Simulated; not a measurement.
**NO radical: from a rough start to a minimum**

What shape does NO radical take? The plan is to relax it, then compute its harmonic vibrations to see whether it is a minimum and to get the zero-point energy and entropy.

Computed with an electronic-structure code, Gaussian basis. Level: UKS PBE0-D4/def2-TZVP.

Levels to be run: relaxation at PBE0-D4/def2-TZVP; harmonic vibrations at the same level.

1 further run of the same task is left out (set aside as unsound or not needed).

**1. The system as given**

2 atoms, charge 0, spin multiplicity 2.

Atoms are counted from 1 here; the program's logs count them from 0.

Bond lengths: N1–O2 1.155 Å.

As a file:

```xyz
2

N    -0.49023    0.17945   -0.24733
O     0.49023   -0.17945    0.24733
```

The start is a GFN2-xTB geometry.

**2. Relaxation at PBE0-D4/def2-TZVP**

File in.yaml:

```yaml
crystal:
  periodic: [false, false, false]
  atoms:
    - {symbol: N, position_ang: [-0.490230, 0.179450, -0.247330]}
    - {symbol: O, position_ang: [0.490230, -0.179450, 0.247330]}
basis:
  gaussian: {orbitals: def2-TZVP}
magnetization: {spin_polarized: true, initial_magnetization: 1}
hamiltonian: {xc: pbe0, dispersion: d4}
relax: {f_tol: 0.005, max_steps: 150}
```

The run is started by

```bash
dft run in.yaml --threads 2 --pin off --events-out ev --progress --plain --max-ram 32768MiB --backend cpu
```

After this run come: Vibrations by finite differences.

Before running them: what should the planned runs give, taken together? Wanted: point group; shift from the start; total energy; dispersion term; dipole moment; wavenumber; zero-point energy.

The runs gave:

| quantity | value |
| --- | --- |
| point group | C∞v |
| steps | 3 |
| shift from the start (rms) | 0.008 Å |
| total energy | -3532.2245 eV |
| dispersion term | -7 meV |
| dipole moment | 0.14 D |
| wavenumber | 2031 cm⁻¹ |
| zero-point energy | 2.9 kcal/mol |
| entropy at 298.15 K | 210.9 J/(mol K) |

**Reading.** The relaxed geometry lies 0.008 Å (rms) from the start; N1–O2 went from 1.155 to 1.140 Å. All wavenumbers are real, so the end point is a minimum. The stiffest mode, 2031 cm⁻¹, is an N–O stretch. Harmonic hybrid wavenumbers usually lie a few per cent above measured fundamentals.

**Sources of the measured values.**

Nitric oxide is a stable gaseous radical with a regular $^2\Pi$ ground state, the $^2\Pi_{1/2}$ component lying below $^2\Pi_{3/2}$ [1]. Its electric dipole moment is small, $0.15872 \pm 0.00002$ D, a value quoted from earlier work [1].

The rotational and fine-structure constants come from high-resolution spectroscopy, with $1\sigma$ uncertainties. A joint fit to several isotopologues gives $Y_{01} = 51111.1842 \pm 0.0011$ MHz for $^{14}$N$^{16}$O [1]. This Dunham coefficient is close to, but not identical with, the Born–Oppenheimer equilibrium rotational constant. The same fit gives an equilibrium spin-orbit constant of $3695477.03 \pm 0.21$ MHz [1]. For $^{14}$N$^{18}$O in its vibrational ground state, terahertz measurements at room temperature on gas enriched to 97% in $^{18}$O give $3691991.767 \pm 0.053$ MHz [1]. The two differ by about 3485 MHz, mostly because the second is averaged over zero-point vibration; a calculation at the equilibrium bond length is therefore better compared with the first.

The magnetic hyperfine constants of $^{14}$N, measured in $^{14}$N$^{18}$O ($v=0$), are $a = 84.214 \pm 0.039$ MHz for the nuclear spin-orbital term, $b_F = 22.425 \pm 0.14$ MHz for the Fermi contact term, and $c = -58.871 \pm 0.2$ MHz and $d = 112.585 \pm 0.011$ MHz for the dipolar terms [1]. For $^{17}$O, the joint fit gives $a = -173.0583 \pm 0.01$ MHz, $b_F = -35.460 \pm 0.11$ MHz, $c = 92.871 \pm 0.17$ MHz and $d = -206.1216 \pm 0.007$ MHz [1]. All four signs are reversed between the nuclei, as their magnetic moments have opposite signs.

The quadrupole coupling constants of $^{14}$N in $^{14}$N$^{18}$O are $eQq_1 = -1.837 \pm 0.027$ MHz (axial) and $eQq_2 = 23.76 \pm 0.74$ MHz (perpendicular) [1]. The corresponding $^{17}$O values are $-1.425 \pm 0.047$ MHz and $-30.02 \pm 1.6$ MHz [1].

At the nitrogen K-edge, the static soft X-ray absorption spectrum of the gas, recorded with a high-harmonic source, has a strong peak at 399.8 eV and weak peaks around 407.5 eV [2]. They are assigned, with the help of ab initio calculations, to excitation of a nitrogen 1s electron into the $2\pi$ orbital and into Rydberg orbitals, respectively [2]. The measured spectrum agrees well with a synchrotron reference [2].

Sources

[1] "Terahertz spectroscopy of N$^{18}$O and isotopic invariant fit of several nitric oxide isotopologs" (2014, arXiv:1412.4974)
[2] "Real-time observation of electronic, vibrational, and rotational dynamics in nitric oxide with attosecond soft X-ray pulses at 400 eV" (2019, arXiv:1904.10456)

From “Elucidating NOx Surface Chemistry at the Anatase (101) Surface in TiO2 Nanoparticles”, 2022, pmc:9841571, for the gas of NO: vibrational band 1876 cm⁻¹.

NIST CCCBDB Release 22 (SRD 101), experimental dipoles reports, for the gas of NO: dipole moment 0.159 D.

CRC Handbook of Chemistry and Physics reports, for the gas of NO at 298.15 K: entropy 210.8 J/mol/K.

Run times: 3 timed runs behind this (inputs of 2 atoms) needed 0.4 to 3.5 s of wall time each, on 2 threads of AMD EPYC 7R13. Of these: PBE0-D4/def2-TZVP relaxation, 1.9 s; PBE0-D4/def2-TZVP vibrational analysis, 3.5 s. This isn't a like-for-like benchmark. The hosts were shared with other jobs. The program was a development build.
